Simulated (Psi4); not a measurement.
# C2H4 (ethylene) at r2SCAN/cc-pVQZ (density fitting, sweep point 6)

Aim: the vertical electron affinity of C2H4 (ethylene) at r2SCAN/cc-pVQZ (density fitting, sweep point 6), from 2 runs. 

Program for the calculation: Psi4 1.11.

**Experimental background.**

Ethylene is a planar molecule of D₂h symmetry, its two CH₂ groups joined by a σ and a π bond, and the spin–spin couplings map this framework. They were measured by ¹³C NMR on gaseous, doubly enriched ¹³C₂H₄ at room temperature and extrapolated to zero density. The one-bond couplings are ¹J(C,C) = 67.92 ± 0.02 Hz and ¹J(C,H) = 156.03 ± 0.02 Hz, and ²J(C,H) is −2.55 Hz [1]. Between protons the coupling is 2.53 Hz within a CH₂ group, 11.81 Hz cis and 19.18 Hz trans across the double bond, each ± 0.02 Hz [1]. The absolute shieldings of the isolated molecule, referenced to external liquid TMS, are 64.367 ± 0.003 ppm for ¹³C and 25.462 ± 0.002 ppm for ¹H [1].

The molecular symmetry divides the vibrations into infrared-active and infrared-inactive sets. Gas-phase fundamentals quoted from earlier work include the active modes ν₇ (CH₂ wag) at 949.3, ν₁₂ (CH₂ scissoring) at 1443.5, ν₁₁ (CH stretch) at 2988.7 and ν₉ (CH stretch) at 3105.5 cm⁻¹, and the inactive ν₈ at 943 and ν₃ (scissoring) at 1342 cm⁻¹ [4]. Anharmonicity is decisive for the CH stretches, whose harmonic wavenumbers lie higher by roughly 150 cm⁻¹.

Condensed surroundings move these bands unevenly. For ethylene held in a type I clathrate hydrate at 6 K, tentative assignments put ν₇ at 949.54, a component of ν₁₂ at 1434.79, ν₁₁ at 2974.33 and ν₉ at 3090.16 cm⁻¹ [4]. The wag is thus almost unmoved, while the CH stretches fall by 14–15 cm⁻¹. Bands tentatively given to ν₈ (937.25), ν₄ (1023.79), ν₆ (1222.66) and ν₃ (1338.13 cm⁻¹) also appear there [4], presumably because the water cage lowers the symmetry. Ethylene formed by adding hydrogen atoms to C₂H₂ ice at 10 K shows ν₇ at 956 and ν₁₂ at 1437 cm⁻¹ in reflection–absorption spectra [3]; the wag is here about 7 cm⁻¹ above its gas value.

Ethylene gas flowing in argon over activated carbon gave bands at 950, 1420, 2970 and 3129 cm⁻¹ [5]. The first agrees with ν₇. The others lie 19–24 cm⁻¹ from the nearest infrared-active gas-phase fundamentals listed here, possibly because they mark maxima of rotational envelopes, and are doubtful as band origins.

The π electrons give rise to the first strong absorption in the vacuum ultraviolet. At 1 mbar, ethylene gas shows a doublet with peaks at 172.8 and 174.1 nm [6], or 7.1–7.2 eV. The peaks stand on a continuum, and added argon shifts them to the red [6]. They fall where the π→3s Rydberg transition is known to begin, overlapping the broad π→π* band, so neither is a vertical π→π* energy.

Although it has no dipole moment, the neutral molecule binds a positron: resonant annihilation in low-pressure gas gives a binding energy of 20 ± 10 meV, the wide error bar reflecting additional uncertainties in the measurement [2].

Sources

[1] "Gas-Phase Studies of NMR Shielding and Indirect Spin–Spin Coupling in 13C-Enriched Ethane and Ethylene" (2024, doi:10.3390/molecules29184460)
[2] "Effect of chlorination on positron binding to hydrocarbons: experiment and theory" (2021, arXiv:2104.05338)
[3] "Formation of complex molecules in translucent clouds: Acetaldehyde, vinyl alcohol, ketene, and ethanol via nonenergetic processing of C2H2 ice" (2020, arXiv:2002.06971)
[4] "Infrared spectroscopy of clathrate hydrates for planetary science: the ethylene case" (2021, arXiv:2104.07107)
[5] "Ethylene Elimination Using Activated Carbons Obtained from Baru (Dipteryx alata vog.) Waste and Impregnated with Copper Oxide" (2024, doi:10.3390/molecules29122717)
[6] "Absorption spectroscopy of xenon and ethylene-noble gas mixtures at high pressure: Towards Bose-Einstein condensation of vacuum ultraviolet photons" (2016, arXiv:1608.00502)

The runs below aren't set against these values.

### Step 1. The molecule

C2H4 has 6 atoms, charge 0, and is taken as a singlet. SMILES: `C=C`. The coordinates come from a PBE0-D4/def2-TZVP relaxation.

Bond lengths: C1–C2 1.323 Å, C1–H3 1.085 Å, C1–H4 1.085 Å, C2–H5 1.085 Å, C2–H6 1.085 Å. Angles: C1–C2–H5 121.7°, C1–C2–H6 121.7°, C2–C1–H3 121.7°, C2–C1–H4 121.7°, H5–C2–H6 116.7°, H3–C1–H4 116.7°.

### Step 2. The energy at r2SCAN/cc-pVQZ (density fitting, sweep point 6)

run.py

```python
import psi4

psi4.set_memory(1600000000)
psi4.set_num_threads(1)
psi4.set_output_file('c2h4.out', False)

mol = psi4.geometry("""
0 1
C     -0.087440    -0.639940    -0.142820
C      0.087490     0.639940     0.142810
H      0.031980    -1.412740     0.608940
H     -0.357440    -0.969100    -1.140500
H     -0.032090     1.412740    -0.608910
H      0.357510     0.969090     1.140480
symmetry c1
""")

psi4.set_options({
    'basis': 'cc-pVQZ',
    'puream': True,
    'scf_type': 'df',
    'dft_radial_points': 99,
    'dft_spherical_points': 590,
})

energy_value, wavefunction = psi4.energy('R2SCAN', return_wfn=True)
print(f'total energy {energy_value:.8f} hartree = {energy_value * 27.211386:.5f} eV')
for k, v in sorted(psi4.core.scalar_variables().items()):
    print(f'{k:45s} {v:18.10f}')
```

Command:

```
$ python run.py
```

c2h4.out:

```text
[...]
  Running in c1 symmetry.
[...]
  Nuclear repulsion =   33.486417439004661
[...]
  Multiplicity = 1
[...]
  Nalpha       = 8
  Nbeta        = 8
[...]
    Number of basis functions: 230
[...]
   @DF-RKS iter   1:   -78.25176776699027   -2.75400e-01   3.39761e-03 DIIS/ADIIS
[...]
   @DF-RKS iter   7:   -78.56609304396663   -2.39801e-09   2.91117e-07 DIIS
[...]
    Orbital Energies [Eh]
    ---------------------
    Doubly Occupied:
       1A    -10.033803     2A    -10.032994     3A     -0.730257
       4A     -0.549276     5A     -0.439259     6A     -0.389604
       7A     -0.323602     8A     -0.256107
[...]
  @DF-RKS Final Energy:   -78.56609304396663
   => Energetics <=
    Nuclear Repulsion Energy =             33.4864174390046614
    One-Electron Energy =                -170.5731700927278212
    Two-Electron Energy =                  70.7739333448200512
    DFT Exchange-Correlation Energy =     -12.2532737350635319
    Empirical Dispersion Energy =           0.0000000000000000
    VV10 Nonlocal Energy =                  0.0000000000000000
    Total Energy =                        -78.5660930439666316
[...]
 Multipole Moments:
 ------------------------------------------------------------------------------------
     Multipole            Electronic (a.u.)      Nuclear  (a.u.)        Total (a.u.)
 ------------------------------------------------------------------------------------
 L = 1.  Multiply by 2.5417464519 to convert [e a0] to [Debye]
 Dipole X            :          0.0000961           -0.0001124           -0.0000163
 Dipole Y            :          0.0001689           -0.0000080            0.0001609
 Dipole Z            :          0.0000199            0.0000241            0.0000440
 Magnitude           :                                                    0.0001676
[...]
```

Standard output:

```text
total energy -78.56609304 hartree = -2137.89228 eV
CURRENT ENERGY                                    -78.5660930440
CURRENT REFERENCE ENERGY                          -78.5660930440
DD SOLVATION ENERGY                                 0.0000000000
DFT FUNCTIONAL TOTAL ENERGY                       -78.5660930440
DFT TOTAL ENERGY                                  -78.5660930440
DFT VV10 ENERGY                                     0.0000000000
DFT XC ENERGY                                     -12.2532737351
GRID ELECTRONS ALPHA                                8.0000000364
GRID ELECTRONS BETA                                 8.0000000364
GRID ELECTRONS TOTAL                               16.0000000728
NUCLEAR REPULSION ENERGY                           33.4864174390
ONE-ELECTRON ENERGY                              -170.5731700927
PCM POLARIZATION ENERGY                             0.0000000000
PE ENERGY                                           0.0000000000
SCF ITERATION ENERGY                              -78.5660930440
SCF ITERATIONS                                      7.0000000000
SCF TOTAL ENERGY                                  -78.5660930440
TWO-ELECTRON ENERGY                                70.7739333448
XC GRID RADIAL POINTS                              99.0000000000
XC GRID SPHERICAL POINTS                          590.0000000000
XC GRID TOTAL POINTS                           335700.0000000000
```

It took 93 s on 1 thread of Intel Xeon at 2.70GHz, shared host; peak memory 1.4 GiB.

### Step 3. The doublet anion, same level

calc.py

```python
import psi4

psi4.set_memory('1600 MB')
psi4.set_num_threads(1)
psi4.set_output_file('output.dat', False)

mol = psi4.geometry("""
-1 2
C     -0.087440    -0.639940    -0.142820
C      0.087490     0.639940     0.142810
H      0.031980    -1.412740     0.608940
H     -0.357440    -0.969100    -1.140500
H     -0.032090     1.412740    -0.608910
H      0.357510     0.969090     1.140480
symmetry c1
""")

psi4.set_options({
    'basis': 'cc-pVQZ',
    'reference': 'uks',
    'puream': True,
    'scf_type': 'df',
    'dft_radial_points': 99,
    'dft_spherical_points': 590,
    'maxiter': 100,
})

result, w = psi4.energy("R2SCAN", return_wfn=True)
print(f'total energy {result:.8f} hartree = {result * 27.211386:.5f} eV')
```

Command:

```
$ python calc.py
```

output.dat:

```text
[...]
  Running in c1 symmetry.
[...]
  Nuclear repulsion =   33.486417439004661
[...]
  Multiplicity = 2
[...]
  Nalpha       = 9
  Nbeta        = 8
[...]
    Number of basis functions: 230
[...]
   @DF-UKS iter   1:   -77.81399492707911    1.62373e-01   4.80986e-03 ADIIS/DIIS
[...]
   @DF-UKS iter   8:   -78.48186963980349   -1.76901e-07   2.50403e-07 DIIS
[...]
   @S^2 Observed:                7.549617976E-01
[...]
    Orbital Energies [Eh]
    ---------------------
    Alpha Occupied:
       1A     -9.747404     2A     -9.746595     3A     -0.462556
       4A     -0.291303     5A     -0.179623     6A     -0.124334
       7A     -0.069719     8A     -0.007149     9A      0.193435
    Alpha Virtual:
      10A      0.235712    11A      0.254525    12A      0.265470
      13A      0.314973    14A      0.381349    15A      0.405479
      16A      0.411679    17A      0.471627    18A      0.471927
      19A      0.488090    20A      0.551419    21A      0.556957
      22A      0.562150    23A      0.570714    24A      0.588585
      25A      0.633214    26A      0.716145    27A      0.724404
[...]
  @DF-UKS Final Energy:   -78.48186963980349
   => Energetics <=
    Nuclear Repulsion Energy =             33.4864174390046614
    One-Electron Energy =                -174.7921900091245675
    Two-Electron Energy =                  75.3276699886939696
    DFT Exchange-Correlation Energy =     -12.5037670583775604
    Empirical Dispersion Energy =           0.0000000000000000
    VV10 Nonlocal Energy =                  0.0000000000000000
    Total Energy =                        -78.4818696398034916
[...]
 Multipole Moments:
 ------------------------------------------------------------------------------------
     Multipole            Electronic (a.u.)      Nuclear  (a.u.)        Total (a.u.)
 ------------------------------------------------------------------------------------
 L = 1.  Multiply by 2.5417464519 to convert [e a0] to [Debye]
 Dipole X            :          0.0000622           -0.0001124           -0.0000502
 Dipole Y            :         -0.0000288           -0.0000080           -0.0000369
 Dipole Z            :         -0.0000236            0.0000241            0.0000005
 Magnitude           :                                                    0.0000623
[...]
```

On the terminal:

```text
total energy -78.48186964 hartree = -2135.60045 eV
```

Wall time 2.6 min (1 thread of Intel Xeon at 2.70GHz, shared host); peak memory 1.4 GiB.

### Step 4. Results

At r2SCAN/cc-pVQZ (density fitting, sweep point 6):

| quantity | value |
| --- | --- |
| singlet C2H4: total energy | -78.56609 Eh |
| singlet C2H4: dipole moment | 0.00 D |
| singlet C2H4: HOMO energy | -6.97 eV |
| singlet C2H4: LUMO energy | -0.66 eV |
| singlet C2H4: HOMO–LUMO gap | 6.31 eV |
| doublet anion: total energy | -78.48187 Eh |
| doublet anion: HOMO energy (highest over α and β) | 5.26 eV |
| doublet anion: LUMO energy (lowest over α and β) | 6.41 eV |
| doublet anion: ⟨S²⟩ | 0.755 |
| vertical electron affinity (to the doublet anion) | -2.292 eV |

The anion lies 2.29 eV (53 kcal/mol) above the neutral: the electron isn't bound at this level, and such a value depends on the basis. Without diffuse functions anions come out too high. The HOMO (doublet anion) lies at positive energy, 5.26 eV, as semi-local functionals often give for anions; only total energies tell whether the electron is bound.
